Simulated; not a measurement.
**CH4F2N2: single points with varied inputs**

How do the results and run time of CH4F2N2 respond when the settings are drawn wide?

The runs use an electronic-structure code, Gaussian basis; the settings change from run to run.

## 1. The geometry

The geometry comes from an earlier relaxation with PBE0-D4 in a triple-zeta def2 set; it is a stationary point, not always the lowest conformer.

SMILES `NC(N)(F)F`, 9 atoms, charge 0, spin multiplicity 1.

Atoms are counted from 1 here; the program's logs count them from 0.

Bond lengths: N1–C2 1.402 Å, N1–H6 1.010 Å, N1–H7 1.010 Å, C2–N3 1.402 Å, C2–F4 1.376 Å, C2–F5 1.376 Å, N3–H8 1.010 Å, N3–H9 1.010 Å. Angles: C2–N1–H6 110.6°, C2–N1–H7 111.1°, H6–N1–H7 110.9°, N1–C2–N3 111.1°, N1–C2–F4 114.1°, N1–C2–F5 107.1°, N3–C2–F4 107.1°, N3–C2–F5 114.1°, F4–C2–F5 103.3°, C2–N3–H8 110.6°, C2–N3–H9 111.1°, H8–N3–H9 110.9°.

## 2. PBEsol/cc-pVTZ

This run has relativity set to scalar.

File in.yaml:

```yaml
crystal:
  periodic: [false, false, false]
  atoms:
    - {symbol: N, position_ang: [-0.593079, 0.953141, -0.505218]}
    - {symbol: C, position_ang: [0.288370, -0.089951, -0.189468]}
    - {symbol: N, position_ang: [-0.106176, -0.744525, 0.985520]}
    - {symbol: F, position_ang: [0.397782, -1.048529, -1.170169]}
    - {symbol: F, position_ang: [1.552258, 0.450474, -0.133526]}
    - {symbol: H, position_ang: [-1.531722, 0.601157, -0.627810]}
    - {symbol: H, position_ang: [-0.285186, 1.454433, -1.326792]}
    - {symbol: H, position_ang: [-0.136094, -0.097582, 1.760477]}
    - {symbol: H, position_ang: [0.502347, -1.524918, 1.189887]}
basis:
  gaussian: {orbitals: cc-pVTZ}
hamiltonian: {xc: {name: PBEsol}, pseudopotentials: {relativity: scalar}}
output: {forces: true}
```

Command:

```bash
dft run in.yaml --threads 2 --pin off --events-out ev --progress --plain --max-ram 4352MiB
```

Standard output (excerpt; [...] marks lines left out):

```text
Functional definition: PBEsol
  name "PBEsol"
  cite "Perdew et al., Phys. Rev. Lett. 100, 136406 (2008) doi:10.1103/PhysRevLett.100.136406"
  cite "Perdew, Burke & Ernzerhof, Phys. Rev. Lett. 77, 3865 (1996) doi:10.1103/PhysRevLett.77.3865"
  parent pbesol
[...]
1046 factors; their error is unknown
[...]
mean field -9485.00207163 eV, -348.5673969671 hartree, gradient 1.4e-5 eV, S^2 0.000000; 0 other end points of the search recorded, 0 dependent functions left out
[...]
reference -9485.00210170 eV, -348.5673980720 hartree; 21, 21 occupied and 185, 185 virtual orbitals, 1046 factors
Total energy: -9485.00210170 eV, -348.5673980720 hartree
Relativity: scalar
Atom 0 at    -0.593079     0.953141    -0.505218 Å, force     0.091554     0.138682     0.412454 eV/Å
Atom 1 at     0.288370    -0.089951    -0.189468 Å, force    -0.234940     0.071458     0.158168 eV/Å
Atom 2 at    -0.106176    -0.744525     0.985520 Å, force    -0.386808    -0.048462    -0.213531 eV/Å
Atom 3 at     0.397782    -1.048529    -1.170169 Å, force     0.049996    -0.409619    -0.361039 eV/Å
Atom 4 at     1.552258     0.450474    -0.133526 Å, force     0.490686     0.244984    -0.002875 eV/Å
Atom 5 at    -1.531722     0.601157    -0.627810 Å, force    -0.411393    -0.151964    -0.052988 eV/Å
Atom 6 at    -0.285186     1.454433    -1.326792 Å, force     0.146048     0.217455    -0.358677 eV/Å
Atom 7 at    -0.136094    -0.097582     1.760477 Å, force    -0.014743     0.281540     0.339734 eV/Å
Atom 8 at     0.502347    -1.524918     1.189887 Å, force     0.269599    -0.344074     0.078755 eV/Å
Dipole moment:    -0.218263     0.066461     0.146978 e Å
```

Run time: 1.1 s. Hardware: 2 threads of AMD EPYC 9B45, shared host; peak memory 0.39 GiB.

Largest force 0.548 eV/Å, dipole 1.30 D.

## 3. wB97M-V/cc-pVDZ

Set apart from the defaults: atoms shaken by 0.15 Å, a grid of angular degree 47.

File in.yaml:

```yaml
crystal:
  periodic: [false, false, false]
  atoms:
    - {symbol: N, position_ang: [-0.607941, 0.987309, -0.432306]}
    - {symbol: C, position_ang: [0.322730, -0.099472, 0.086032]}
    - {symbol: N, position_ang: [-0.208350, -0.792376, 1.089671]}
    - {symbol: F, position_ang: [0.442193, -0.996778, -1.338027]}
    - {symbol: F, position_ang: [1.585926, 0.405355, -0.139808]}
    - {symbol: H, position_ang: [-1.534498, 0.530667, -0.807611]}
    - {symbol: H, position_ang: [-0.081418, 1.396203, -1.550383]}
    - {symbol: H, position_ang: [-0.140280, -0.235175, 1.562792]}
    - {symbol: H, position_ang: [0.280458, -1.616937, 1.142745]}
basis:
  gaussian: {orbitals: cc-pVDZ, final_grid: {core_spheres: 20, valence_spheres: 16, degree: 47}}
hamiltonian: {xc: {name: wB97M-V}}
output: {forces: true}
```

Launched as before.

Standard output (excerpt; [...] marks lines left out):

```text
Functional definition: wB97M-V
  name "wB97M-V"
  cite "Mardirossian & Head-Gordon, J. Chem. Phys. 144, 214110 (2016) doi:10.1063/1.4952647"
  cite "Becke, J. Chem. Phys. 107, 8554 (1997) doi:10.1063/1.475007"
  cite "Vydrov & Van Voorhis, J. Chem. Phys. 133, 244103 (2010) doi:10.1063/1.3521275"
  # Of w^i u^j: cxij and so on, Table III.
[...]
  gx(w, u) = 1 - cx + cx01*u + cx10*w
  gss(w, u) = css00 + css04*u^4 + css10*w + css20*w^2 + css43*w^4*u^3
  gos(w, u) = cos00 + cos10*w + (cos20 + cos21*u)*w^2 + (cos60 + cos61*u)*w^6
[...]
      + integral(e_c_pw_mod_opposite_spin*gos(b97_w_opposite, b97_u_opposite)) + vv10(b, c)
835 factors; integrals over basis functions are off by at most 1.1e-3 eV
223 factors; integrals over basis functions are off by at most 5.9e-6 eV
[...]
Total energy: -9506.97900678 eV, -349.3750344374 hartree
Atom 0 at    -0.607941     0.987309    -0.432306 Å, force     1.510974    -0.401853    -3.341291 eV/Å
Atom 1 at     0.322730    -0.099472     0.086032 Å, force    -1.417380     2.582910   -12.463432 eV/Å
Atom 2 at    -0.208350    -0.792376     1.089671 Å, force    -2.916195   -22.625113   -22.377256 eV/Å
Atom 3 at     0.442193    -0.996778    -1.338027 Å, force    -0.715663     0.334065     3.277521 eV/Å
Atom 4 at     1.585926     0.405355    -0.139808 Å, force    -0.422093    -0.446509     2.671212 eV/Å
Atom 5 at    -1.534498     0.530667    -0.807611 Å, force     2.388204     0.658682     1.145802 eV/Å
Atom 6 at    -0.081418     1.396203    -1.550383 Å, force    -1.947656    -1.863638     4.773009 eV/Å
Atom 7 at    -0.140280    -0.235175     1.562792 Å, force     2.086550    24.361921    25.043779 eV/Å
Atom 8 at     0.280458    -1.616937     1.142745 Å, force     1.433257    -2.600465     1.270656 eV/Å
Dipole moment:    -0.158347    -0.024315     0.495031 e Å
```

Run time: 2 s. Hardware: 2 threads of AMD EPYC 9B45, shared host; peak memory 0.39 GiB.

Largest force 35.001 eV/Å, dipole 2.50 D.

## 4. PBEsol/ANO-RCC-VTZP

This run has a grid of angular degree 47.

File in.yaml:

```yaml
crystal:
  periodic: [false, false, false]
  atoms:
    - {symbol: N, position_ang: [-0.593079, 0.953141, -0.505218]}
    - {symbol: C, position_ang: [0.288370, -0.089951, -0.189468]}
    - {symbol: N, position_ang: [-0.106176, -0.744525, 0.985520]}
    - {symbol: F, position_ang: [0.397782, -1.048529, -1.170169]}
    - {symbol: F, position_ang: [1.552258, 0.450474, -0.133526]}
    - {symbol: H, position_ang: [-1.531722, 0.601157, -0.627810]}
    - {symbol: H, position_ang: [-0.285186, 1.454433, -1.326792]}
    - {symbol: H, position_ang: [-0.136094, -0.097582, 1.760477]}
    - {symbol: H, position_ang: [0.502347, -1.524918, 1.189887]}
basis:
  gaussian: {orbitals: ANO-RCC-VTZP, final_grid: {core_spheres: 20, valence_spheres: 16, degree: 47}}
hamiltonian: {xc: {name: PBEsol}}
output: {forces: true}
```

The command is unchanged.

Standard output (excerpt; [...] marks lines left out):

```text
Functional definition: PBEsol
  name "PBEsol"
  cite "Perdew et al., Phys. Rev. Lett. 100, 136406 (2008) doi:10.1103/PhysRevLett.100.136406"
  cite "Perdew, Burke & Ernzerhof, Phys. Rev. Lett. 77, 3865 (1996) doi:10.1103/PhysRevLett.77.3865"
  parent pbesol
[...]
1347 factors; their error is unknown
[...]
mean field -9486.45211787 eV, -348.6206851836 hartree, gradient 3.1e-5 eV, S^2 0.000000; 0 other end points of the search recorded, 0 dependent functions left out
[...]
reference -9486.45218020 eV, -348.6206874740 hartree; 21, 21 occupied and 185, 185 virtual orbitals, 1347 factors
Total energy: -9486.45218020 eV, -348.6206874740 hartree
Relativity: scalar
Atom 0 at    -0.593079     0.953141    -0.505218 Å, force     0.117768     0.102614     0.363456 eV/Å
Atom 1 at     0.288370    -0.089951    -0.189468 Å, force    -0.324913     0.098851     0.218757 eV/Å
Atom 2 at    -0.106176    -0.744525     0.985520 Å, force    -0.322225    -0.040042    -0.225677 eV/Å
Atom 3 at     0.397782    -1.048529    -1.170169 Å, force     0.065038    -0.425386    -0.392954 eV/Å
Atom 4 at     1.552258     0.450474    -0.133526 Å, force     0.529109     0.244473    -0.006966 eV/Å
Atom 5 at    -1.531722     0.601157    -0.627810 Å, force    -0.427755    -0.140950    -0.042727 eV/Å
Atom 6 at    -0.285186     1.454433    -1.326792 Å, force     0.138879     0.243108    -0.358138 eV/Å
Atom 7 at    -0.136094    -0.097582     1.760477 Å, force    -0.032821     0.281013     0.352666 eV/Å
Atom 8 at     0.502347    -1.524918     1.189887 Å, force     0.256919    -0.363680     0.091584 eV/Å
Dipole moment:    -0.234230     0.071323     0.157731 e Å
```

Wall time 3.7 s (2 threads of AMD EPYC 9B45, shared host); peak memory 0.39 GiB.

Largest force 0.583 eV/Å, dipole 1.40 D.

## 5. B97/cc-pVTZ

Options: density fitting with def2-universal-jkfit.

in.yaml: that of step 4 with these lines changed.

```diff
@@ -13,4 +13,3 @@
 basis:
-  gaussian: {orbitals: ANO-RCC-VTZP, final_grid: {core_spheres: 20, valence_spheres: 16, degree: 47}}
-hamiltonian: {xc: {name: PBEsol}}
-output: {forces: true}
+  gaussian: {orbitals: cc-pVTZ, fitting: {mean_field: def2-universal-jkfit}}
+hamiltonian: {xc: {name: B97}}
```

The command is unchanged.

Standard output (excerpt; [...] marks lines left out):

```text
Functional definition: B97
  name "B97"
  cite "Becke, J. Chem. Phys. 107, 8554 (1997) doi:10.1063/1.475007"
[...]
      + integral(e_c_pw_opposite_spin*poly(b97_u_opposite, cos0, cos1, cos2))
455 factors; integrals over basis functions are off by at most 8.9e-1 eV
[...]
mean field -9516.95438904 eV, -349.7416229740 hartree, gradient 7.3e-5 eV, S^2 0.000000; 0 other end points of the search recorded, 0 dependent functions left out
reference -9516.95440712 eV, -349.7416236383 hartree; 21, 21 occupied and 185, 185 virtual orbitals, 455 factors
Total energy: -9516.95440712 eV, -349.7416236383 hartree
```

It took 1.7 s on 2 threads of AMD EPYC 9B45, shared host; peak memory 0.39 GiB.

## 6. PBE0-DH/x2c-TZVPPall

Set apart from the defaults: finite nuclei.

in.yaml: that of step 5 with these lines changed.

```diff
@@ -13,3 +13,3 @@
 basis:
-  gaussian: {orbitals: cc-pVTZ, fitting: {mean_field: def2-universal-jkfit}}
-hamiltonian: {xc: {name: B97}}
+  gaussian: {orbitals: x2c-TZVPPall, nuclear_model: gaussian}
+hamiltonian: {xc: {name: PBE0-DH}}
```

The command is unchanged.

Standard output (excerpt; [...] marks lines left out):

```text
Functional definition: PBE0-DH
  name "PBE0-DH"
  cite "Brémond & Adamo, J. Chem. Phys. 135, 024106 (2011) doi:10.1063/1.3604569"
  cite "Perdew, Burke & Ernzerhof, Phys. Rev. Lett. 77, 3865 (1996) doi:10.1103/PhysRevLett.77.3865"
[...]
1314 factors; integrals over basis functions are off by at most 9.2e-4 eV
[...]
mean field -9513.28126052 eV, -349.6066379903 hartree, gradient 9.6e-6 eV, S^2 0.000000; 0 other end points of the search recorded, 0 dependent functions left out
5 core orbitals not correlated: weight in the atoms' cores, before any rotation towards them, 1.000 or more for the frozen orbitals, at most 0.000 for the correlated occupied ones
reference -9513.28127479 eV, -349.6066385149 hartree; 16, 16 occupied and 190, 190 virtual orbitals, 1314 factors
second order -35.46585633 eV of doubles, -0.00000000 eV of singles
Total energy: -9517.71450683 eV, -349.7695567875 hartree
Relativity: scalar
```

It took 2.3 s on 2 threads of AMD EPYC 9B45, shared host; peak memory 0.5 GiB.

## 7. revPBE/def2-TZVP

Options: multiplicity 3, coordinates scaled by 1.12, density fitting with cc-pVTZ-jkfit, high accuracy.

File in.yaml:

```yaml
crystal:
  periodic: [false, false, false]
  atoms:
    - {symbol: N, position_ang: [-0.664248, 1.067518, -0.565844]}
    - {symbol: C, position_ang: [0.322974, -0.100745, -0.212204]}
    - {symbol: N, position_ang: [-0.118917, -0.833868, 1.103782]}
    - {symbol: F, position_ang: [0.445516, -1.174352, -1.310589]}
    - {symbol: F, position_ang: [1.738529, 0.504530, -0.149549]}
    - {symbol: H, position_ang: [-1.715529, 0.673296, -0.703148]}
    - {symbol: H, position_ang: [-0.319409, 1.628965, -1.486007]}
    - {symbol: H, position_ang: [-0.152425, -0.109292, 1.971734]}
    - {symbol: H, position_ang: [0.562629, -1.707908, 1.332674]}
basis:
  gaussian: {orbitals: def2-TZVP, fitting: {mean_field: cc-pVTZ-jkfit}}
magnetization: {spin_polarized: true, initial_magnetization: 2}
hamiltonian: {xc: {name: revPBE}}
accuracy: high
output: {forces: true}
```

Same command.

Standard output (excerpt; [...] marks lines left out):

```text
Functional definition: revPBE
  name "revPBE"
  cite "Zhang & Yang, Phys. Rev. Lett. 80, 890 (1998) doi:10.1103/PhysRevLett.80.890"
  cite "Perdew, Burke & Ernzerhof, Phys. Rev. Lett. 77, 3865 (1996) doi:10.1103/PhysRevLett.77.3865"
[...]
515 factors; integrals over basis functions are off by at most 8.4e-1 eV
[...]
mean field -9509.63282039 eV, -349.4725602889 hartree, gradient 2.0e-8 eV, S^2 2.005273; 8 other end points of the search recorded, 0 dependent functions left out
[...]
reference -9509.63282525 eV, -349.4725604672 hartree; 22, 20 occupied and 157, 159 virtual orbitals, 515 factors
Total energy: -9509.63282525 eV, -349.4725604672 hartree
Atom 0 at    -0.664248     1.067518    -0.565844 Å, force     0.505351    -1.965333    -2.042269 eV/Å
Atom 1 at     0.322974    -0.100745    -0.212204 Å, force     0.578908    -0.176413    -0.389263 eV/Å
Atom 2 at    -0.118917    -0.833868     1.103782 Å, force     2.701551     0.988686    -0.117145 eV/Å
Atom 3 at     0.445516    -1.174352    -1.310589 Å, force    -0.464081     1.854584     1.690926 eV/Å
Atom 4 at     1.738529     0.504530    -0.149549 Å, force    -2.339292    -1.000890     0.196911 eV/Å
Atom 5 at    -1.715529     0.673296    -0.703148 Å, force     1.247315     0.821235     0.626498 eV/Å
Atom 6 at    -0.319409     1.628965    -1.486007 Å, force    -0.494976    -0.590776     1.514145 eV/Å
Atom 7 at    -0.152425    -0.109292     1.971734 Å, force    -0.503117    -1.048200    -1.128301 eV/Å
Atom 8 at     0.562629    -1.707908     1.332674 Å, force    -1.231660     1.117106    -0.351501 eV/Å
Dipole moment:    -0.260248     0.079227     0.175353 e Å
```

Wall time 9 s (2 threads of AMD EPYC 9B45, shared host); peak memory 0.39 GiB.

Largest force 2.879 eV/Å, dipole 1.55 D, ⟨S²⟩ 2.005.

## 8. SPW92/cc-pVTZ

Set apart from the defaults: finite nuclei.

File in.yaml:

```yaml
crystal:
  periodic: [false, false, false]
  atoms:
    - {symbol: N, position_ang: [-0.593079, 0.953141, -0.505218]}
    - {symbol: C, position_ang: [0.288370, -0.089951, -0.189468]}
    - {symbol: N, position_ang: [-0.106176, -0.744525, 0.985520]}
    - {symbol: F, position_ang: [0.397782, -1.048529, -1.170169]}
    - {symbol: F, position_ang: [1.552258, 0.450474, -0.133526]}
    - {symbol: H, position_ang: [-1.531722, 0.601157, -0.627810]}
    - {symbol: H, position_ang: [-0.285186, 1.454433, -1.326792]}
    - {symbol: H, position_ang: [-0.136094, -0.097582, 1.760477]}
    - {symbol: H, position_ang: [0.502347, -1.524918, 1.189887]}
basis:
  gaussian: {orbitals: cc-pVTZ, nuclear_model: gaussian}
hamiltonian: {xc: {name: SPW92}}
output: {forces: true}
```

The command is unchanged.

Standard output (excerpt; [...] marks lines left out):

```text
Functional definition: SPW92
  name "SPW92"
  cite "Dirac, Proc. Camb. Phil. Soc. 26, 376 (1930) doi:10.1017/S0305004100016108"
  cite "Slater, Phys. Rev. 81, 385 (1951) doi:10.1103/PhysRev.81.385"
  cite "Perdew & Wang, Phys. Rev. B 45, 13244 (1992) doi:10.1103/PhysRevB.45.13244"
[...]
1046 factors; their error is unknown
[...]
mean field -9451.97380854 eV, -347.3536306858 hartree, gradient 1.6e-5 eV, S^2 0.000000; 0 other end points of the search recorded, 0 dependent functions left out
[...]
reference -9451.97383688 eV, -347.3536317274 hartree; 21, 21 occupied and 185, 185 virtual orbitals, 1046 factors
Total energy: -9451.97383688 eV, -347.3536317274 hartree
Atom 0 at    -0.593079     0.953141    -0.505218 Å, force     0.415990    -0.265679     0.463438 eV/Å
Atom 1 at     0.288370    -0.089951    -0.189468 Å, force    -0.279094     0.084914     0.187895 eV/Å
Atom 2 at    -0.106176    -0.744525     0.985520 Å, force    -0.176725     0.193135    -0.624448 eV/Å
Atom 3 at     0.397782    -1.048529    -1.170169 Å, force     0.036457    -0.058445    -0.014494 eV/Å
Atom 4 at     1.552258     0.450474    -0.133526 Å, force     0.046542     0.033165    -0.041222 eV/Å
Atom 5 at    -1.531722     0.601157    -0.627810 Å, force    -0.444739    -0.164942    -0.014262 eV/Å
Atom 6 at    -0.285186     1.454433    -1.326792 Å, force     0.183845     0.256124    -0.364891 eV/Å
Atom 7 at    -0.136094    -0.097582     1.760477 Å, force    -0.053142     0.316367     0.349331 eV/Å
Atom 8 at     0.502347    -1.524918     1.189887 Å, force     0.270868    -0.394637     0.058654 eV/Å
Dipole moment:    -0.225218     0.068579     0.151662 e Å
```

It took 0.75 s on 2 threads of AMD EPYC 9B45, shared host; peak memory 0.39 GiB.

Largest force 0.677 eV/Å, dipole 1.35 D.

## 9. RPBE/cc-pVTZ

This run has multiplicity 3, a grid of angular degree 47, relativity set to scalar.

in.yaml: that of step 8 with these lines changed.

```diff
@@ -13,4 +13,5 @@
 basis:
-  gaussian: {orbitals: cc-pVTZ, nuclear_model: gaussian}
-hamiltonian: {xc: {name: SPW92}}
+  gaussian: {orbitals: cc-pVTZ, final_grid: {core_spheres: 20, valence_spheres: 16, degree: 47}}
+magnetization: {spin_polarized: true, initial_magnetization: 2}
+hamiltonian: {xc: {name: RPBE}, pseudopotentials: {relativity: scalar}}
 output: {forces: true}
```

Launched as before.

Standard output (excerpt; [...] marks lines left out):

```text
Functional definition: RPBE
  name "RPBE"
  cite "Hammer, Hansen & Nørskov, Phys. Rev. B 59, 7413 (1999) doi:10.1103/PhysRevB.59.7413"
  cite "Perdew, Burke & Ernzerhof, Phys. Rev. Lett. 77, 3865 (1996) doi:10.1103/PhysRevLett.77.3865"
[...]
1046 factors; their error is unknown
[...]
mean field -9518.74253743 eV, -349.8073362153 hartree, gradient 1.4e-5 eV, S^2 2.003735; 8 other end points of the search recorded, 0 dependent functions left out
[...]
reference -9518.74257732 eV, -349.8073376810 hartree; 22, 20 occupied and 184, 186 virtual orbitals, 1046 factors
Total energy: -9518.74257732 eV, -349.8073376810 hartree
Relativity: scalar
Atom 0 at    -0.593079     0.953141    -0.505218 Å, force     0.390375    -0.222892     0.145691 eV/Å
Atom 1 at     0.288370    -0.089951    -0.189468 Å, force     0.679961    -0.207287    -0.457517 eV/Å
Atom 2 at    -0.106176    -0.744525     0.985520 Å, force     0.075548     0.081232    -0.459408 eV/Å
Atom 3 at     0.397782    -1.048529    -1.170169 Å, force    -0.394465    -0.127785    -0.628869 eV/Å
Atom 4 at     1.552258     0.450474    -0.133526 Å, force     0.482570     0.101090     0.569645 eV/Å
Atom 5 at    -1.531722     0.601157    -0.627810 Å, force    -2.087293    -0.217785     0.441369 eV/Å
Atom 6 at    -0.285186     1.454433    -1.326792 Å, force     0.680776     1.297911    -1.601781 eV/Å
Atom 7 at    -0.136094    -0.097582     1.760477 Å, force    -0.910999     1.130565     1.577541 eV/Å
Atom 8 at     0.502347    -1.524918     1.189887 Å, force     1.083527    -1.835049     0.413329 eV/Å
Dipole moment:    -0.028925     0.008787     0.019557 e Å
```

It took 14 s on 2 threads of AMD EPYC 9B45, shared host; peak memory 0.64 GiB.

Largest force 2.171 eV/Å, dipole 0.17 D, ⟨S²⟩ 2.004.

## 10. The runs in one table

| level | charge | multiplicity | geometry | functions | energy (eV) | time |
| --- | --- | --- | --- | --- | --- | --- |
| PBEsol/cc-pVTZ | 0 | 1 | relaxed | 206 | -9485.002 | 1.1 s |
| wB97M-V/cc-pVDZ | 0 | 1 | shaken | 90 | -9506.979 | 2 s |
| PBEsol/ANO-RCC-VTZP | 0 | 1 | relaxed | 206 | -9486.452 | 3.7 s |
| B97/cc-pVTZ | 0 | 1 | relaxed | 206 | -9516.954 | 1.7 s |
| PBE0-DH/x2c-TZVPPall | 0 | 1 | relaxed | 211 | -9517.715 | 2.3 s |
| revPBE/def2-TZVP | 0 | 3 | scaled | 179 | -9509.633 | 9 s |
| SPW92/cc-pVTZ | 0 | 1 | relaxed | 206 | -9451.974 | 0.75 s |
| RPBE/cc-pVTZ | 0 | 3 | relaxed | 206 | -9518.743 | 14 s |

## 11. Outcome

| quantity | value |
| --- | --- |
| runs | 8 |
| quickest | SPW92/cc-pVTZ, 0.75 s |
| slowest | RPBE/cc-pVTZ, 14 s |
| spread of total energies, same state and geometry | 65.7 eV |
| dipole, same state and geometry | 1.30 to 1.40 D |

What this shows: RPBE/cc-pVTZ took 18 times as long as SPW92/cc-pVTZ. The jobs differ in tasks and options as well as level. The totals spread over 66 eV; they can't be compared across methods or bases. At the PBE0-D4/def2-TZVP geometry and in the same state, runs without warnings or point charges leave forces up to 0.68 eV/Å (SPW92/cc-pVTZ), against 35.0 eV/Å where the atoms were moved. At that geometry and state the dipole changes by 7 % between the lowest and highest value.
